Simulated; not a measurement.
**AlH₆NSi: trial inputs and their diagnosis**

3 inputs were typed for AlH₆NSi. Each is run as it stands; the log then has to tell whether the result can be used.

The runs use an electronic-structure code, Gaussian basis; the settings change from run to run.

1 further run of the same task is left out (it didn't finish).

### Step 1. The molecule

The structure was relaxed beforehand with PBE0-D4 in a triple-zeta def2 set.

SMILES `[AlH2][NH][SiH3]`, 9 atoms, charge 0, spin multiplicity 1.

Atoms are counted from 1 here; the program's logs count them from 0.

Bond lengths: Al1–N2 1.782 Å, Al1–H4 1.580 Å, Al1–H5 1.583 Å, N2–Si3 1.727 Å, N2–H6 1.012 Å, Si3–H7 1.490 Å, Si3–H8 1.485 Å, Si3–H9 1.490 Å. Angles: N2–Al1–H4 118.1°, N2–Al1–H5 117.4°, H4–Al1–H5 124.5°, Al1–N2–Si3 129.3°, Al1–N2–H6 116.1°, Si3–N2–H6 114.6°, N2–Si3–H7 112.2°, N2–Si3–H8 107.4°, N2–Si3–H9 112.2°, H7–Si3–H8 109.0°, H7–Si3–H9 107.1°, H8–Si3–H9 109.0°.

Coordinates:

```xyz
9

Al   -0.74437    0.87958   -1.35180
N     0.32570    0.55073    0.03509
Si    0.45988   -0.87561    0.99915
H    -1.73622   -0.26116   -1.81222
H    -0.63243    2.30209   -2.03778
H     0.94907    1.30140    0.30518
H     1.82687   -1.46595    0.94215
H    -0.51535   -1.86252    0.46884
H     0.15525   -0.61485    2.43429
```

### Step 2. Attempt 1

in.yaml

```yaml
crystal:
  periodic: [false, false, false]
  atoms:
    - {symbol: Al, position_ang: [-0.708718, 0.895139, -1.374075]}
    - {symbol: N, position_ang: [0.317975, 0.527022, 0.058214]}
    - {symbol: Si, position_ang: [0.487027, -0.856413, 1.016388]}
    - {symbol: H, position_ang: [-1.754900, -0.232783, -1.808113]}
    - {symbol: H, position_ang: [-0.568133, 2.331493, -1.983961]}
    - {symbol: H, position_ang: [0.925832, 1.315670, 0.291247]}
    - {symbol: H, position_ang: [1.837749, -1.508087, 0.920947]}
    - {symbol: H, position_ang: [-0.501866, -1.866832, 0.434166]}
    - {symbol: H, position_ang: [0.200528, -0.587980, 2.440051]}
basis:
  gaussian: {orbitals: cc-pVDZ, final_grid: {core_spheres: 1, valence_spheres: 1, degree: 1}}
hamiltonian: {xc: {name: r2SCAN}}
scf: {lower_state_search: off}
output: {forces: true}
```

Run with:

```console
$ dft run in.yaml --threads 2 --pin off --events-out ev --progress --plain --max-ram 4352MiB
```

Log, cut to the lines that bear on the results:

```text
Functional definition: r2SCAN
  name "r2SCAN"
  cite "Furness, Kaplan, Ning, Perdew & Sun, J. Phys. Chem. Lett. 11, 8208 (2020) doi:10.1021/acs.jpclett.0c02405"
  cite "Furness, Kaplan, Ning, Perdew & Sun, J. Phys. Chem. Lett. 11, 9248 (2020) doi:10.1021/acs.jpclett.0c03077"
  parent r2scan
[...]
1037 factors; their error is unknown
[...]
mean field -16052.64532347 eV, -589.9238347635 hartree, gradient 7.0e-6 eV, S^2 0.000000; 0 other end points of the search recorded, 0 dependent functions left out
[...]
reference -16052.64538374 eV, -589.9238369784 hartree; 20, 20 occupied and 60, 60 virtual orbitals, 1037 factors
Total energy: -16052.64538374 eV, -589.9238369784 hartree
Atom 0 at    -0.708718     0.895139    -1.374075 Å, force    -3.742311   -10.337301     4.321202 eV/Å
Atom 1 at     0.317975     0.527022     0.058214 Å, force     2.527981   -25.740418    16.044214 eV/Å
Atom 2 at     0.487027    -0.856413     1.016388 Å, force    -4.845946    20.171203   -17.829361 eV/Å
Atom 3 at    -1.754900    -0.232783    -1.808113 Å, force     9.859629     9.230269     3.896383 eV/Å
Atom 4 at    -0.568133     2.331493    -1.983961 Å, force     0.592793     5.274380    -2.327001 eV/Å
Atom 5 at     0.925832     1.315670     0.291247 Å, force    -9.757330   -11.991925    -4.341181 eV/Å
Atom 6 at     1.837749    -1.508087     0.920947 Å, force     1.056572    -2.677354    -8.595165 eV/Å
Atom 7 at    -0.501866    -1.866832     0.434166 Å, force    12.765314    12.870509     7.683123 eV/Å
Atom 8 at     0.200528    -0.587980     2.440051 Å, force    -8.456701     3.200636     1.147786 eV/Å
Dipole moment:     0.147339     0.149079     0.019285 e Å
Checks for a lower state left out: stability, starts, cluster_reference, orbital_swaps, neighbouring_geometries, increment
```

It took 2.2 s on 2 threads of Arm Neoverse V1, shared host.

**Diagnosis.** The run converged, but a converged run isn't a right one. The integration grid is far too coarse. Its coordinates are also moved off the relaxed structure. Its energy carries the error of the grid. Fix: drop final_grid and take the default grid.

### Step 3. Attempt 2

in.yaml

```yaml
crystal:
  periodic: [false, false, false]
  atoms:
    - {symbol: Al, position_ang: [-1.406660, 1.662169, -2.554533]}
    - {symbol: N, position_ang: [0.615480, 1.040729, 0.066316]}
    - {symbol: Si, position_ang: [0.869043, -1.654665, 1.888125]}
    - {symbol: H, position_ang: [-3.280972, -0.493528, -3.424608]}
    - {symbol: H, position_ang: [-1.195121, 4.350329, -3.850843]}
    - {symbol: H, position_ang: [1.793490, 2.459283, 0.576713]}
    - {symbol: H, position_ang: [3.452292, -2.770242, 1.780397]}
    - {symbol: H, position_ang: [-0.973874, -3.519663, 0.885975]}
    - {symbol: H, position_ang: [0.293376, -1.161906, 4.600144]}
basis:
  gaussian: {orbitals: def2-mTZVPP}
total_charge: -1
magnetization: {spin_polarized: true, initial_magnetization: 1}
hamiltonian: {xc: {name: PBE0-DH}}
output: {forces: true}
```

Launched as before.

Log, cut to the lines that bear on the results:

```text
Functional definition: PBE0-DH
  name "PBE0-DH"
  cite "Brémond & Adamo, J. Chem. Phys. 135, 024106 (2011) doi:10.1063/1.3604569"
  cite "Perdew, Burke & Ernzerhof, Phys. Rev. Lett. 77, 3865 (1996) doi:10.1103/PhysRevLett.77.3865"
[...]
942 factors; integrals over basis functions are off by at most 8.4e-4 eV
[...]
mean field -16030.72166129 eV, -589.1181550392 hartree, gradient 2.9e-6 eV, S^2 4.306648; 8 other end points of the search recorded, 0 dependent functions left out
11 core orbitals not correlated: weight in the atoms' cores, before any rotation towards them, 1.000 or more for the frozen orbitals, at most 0.000 for the correlated occupied ones
reference -16030.72169364 eV, -589.1181562279 hartree; 10, 9 occupied and 82, 83 virtual orbitals, 942 factors
second order -8.58464859 eV of doubles, -0.00000000 eV of singles
[...]
Total energy: -16031.79477472 eV, -589.1575912300 hartree
Atom 0 at    -1.406660     1.662169    -2.554533 Å, force    -0.249322     0.180958    -0.380771 eV/Å
Atom 1 at     0.615480     1.040729     0.066316 Å, force     0.831743     0.702514     0.416752 eV/Å
Atom 2 at     0.869043    -1.654665     1.888125 Å, force     0.275434    -0.286870     0.185685 eV/Å
Atom 3 at    -3.280972    -0.493528    -3.424608 Å, force     0.490787     0.511773     0.260099 eV/Å
Atom 4 at    -1.195121     4.350329    -3.850843 Å, force    -0.008256    -0.743694     0.415668 eV/Å
Atom 5 at     1.793490     2.459283     0.576713 Å, force    -0.973206    -1.214419    -0.408716 eV/Å
Atom 6 at     3.452292    -2.770242     1.780397 Å, force    -1.343198     0.550442     0.069502 eV/Å
Atom 7 at    -0.973874    -3.519663     0.885975 Å, force     0.679810     0.505206     0.292858 eV/Å
Atom 8 at     0.293376    -1.161906     4.600144 Å, force     0.296207    -0.205911    -0.851077 eV/Å
Dipole moment:    -0.671783     1.099590    -1.064077 e Å
```

Wall time 23 s (2 threads of Arm Neoverse V1, shared host); peak memory 0.32 GiB.

**Diagnosis.** It ended without an error, which proves nothing about the input. The coordinates are in bohr but typed as ångström. The shortest distance is 1.91 Å (N2–H6), against 1.01 Å in the relaxed molecule. It also asks for charge -1 and multiplicity 2, another species or state than the molecule above. Its energy is no property of the relaxed molecule. To mend it, take the coordinates from the file in ångström, and set charge and spin to those of the species named.

### Step 4. Attempt 3

in.yaml

```yaml
crystal:
  periodic: [false, false, false]
  atoms:
    - {symbol: Al, position_ang: [-0.744372, 0.879581, -1.351800]}
    - {symbol: N, position_ang: [0.325698, 0.550730, 0.035093]}
    - {symbol: Si, position_ang: [0.459878, -0.875611, 0.999152]}
    - {symbol: H, position_ang: [-1.736215, -0.261164, -1.812224]}
    - {symbol: H, position_ang: [-0.632430, 2.302094, -2.037777]}
    - {symbol: H, position_ang: [0.949074, 1.301396, 0.305183]}
    - {symbol: H, position_ang: [1.826873, -1.465949, 0.942145]}
    - {symbol: H, position_ang: [-0.515352, -1.862525, 0.468837]}
    - {symbol: H, position_ang: [0.155248, -0.614854, 2.434291]}
basis:
  gaussian: {orbitals: aug-cc-pVDZ}
total_charge: -2
hamiltonian: {xc: {name: B97}}
```

Launched as before.

Log:

```text
Functional definition: B97
  name "B97"
  cite "Becke, J. Chem. Phys. 107, 8554 (1997) doi:10.1063/1.475007"
  parameter cx = 0.1943
  parameter cx0 = 0.8094
  parameter cx1 = 0.5073
  parameter cx2 = 0.7481
  parameter css0 = 0.1737
  parameter css1 = 2.3487
  parameter css2 = -2.4868
  parameter cos0 = 0.9454
  parameter cos1 = 0.7471
  parameter cos2 = -4.5961
  exchange = spin_sum(e_x_unif_s*poly(b97_u_x, cx0, cx1, cx2)) + cx*exact_x
  correlation = spin_sum(e_c_pw_same_spin*poly(b97_u_same, css0, css1, css2))
      + integral(e_c_pw_opposite_spin*poly(b97_u_opposite, cos0, cos1, cos2))
1304 factors; their error is unknown
mean field evaluation 1: about -16053.4128 eV, gradient 2.5e1 eV
mean field evaluation 2: about -16047.7120 eV, gradient 4.3e1 eV
mean field evaluation 4: about -16055.7846 eV, gradient 1.5e1 eV
mean field evaluation 8: about -16057.6598 eV, gradient 1.2e0 eV
mean field evaluation 16: about -16057.7862 eV, gradient 1.1e-1 eV
mean field evaluation 32: about -16057.7899 eV, gradient 4.0e-4 eV
mean field evaluation 64: about -16057.7899 eV, gradient 1.3e-3 eV
mean field evaluation 96: about -16057.5277 eV, gradient 3.7e0 eV
mean field evaluation 128: about -16057.7418 eV, gradient 6.9e-1 eV
a density is far from that of the atoms, so the factors are made again for it
1313 factors; integrals over basis functions are off by at most 8.3e-4 eV
Error: SIGTERM received: run cancelled behind 154 evaluations of the mean field
```

It took 91 s on 2 threads of Arm Neoverse V1, shared host.

**Diagnosis.** Time ran out. The charge is far from anything that the molecule holds. It asks for charge -2; the species has 0. Cure: type the charge that the molecule really has.

### Step 5. How the tries ended

```csv
attempt,level,ended,cause,time
1,r2SCAN/cc-pVDZ,converged,the integration grid is far too coarse,2.2 s
2,PBE0-DH/def2-mTZVPP,converged,the coordinates are in bohr but typed as ångström,23 s
3,B97/aug-cc-pVDZ,timeout,the charge is far from anything that the molecule holds,91 s
```

In words: 2 converged, 1 timeout. The dangerous case is the input that converges on a wrong geometry, charge, spin, basis or grid: often only a look at the input shows it.
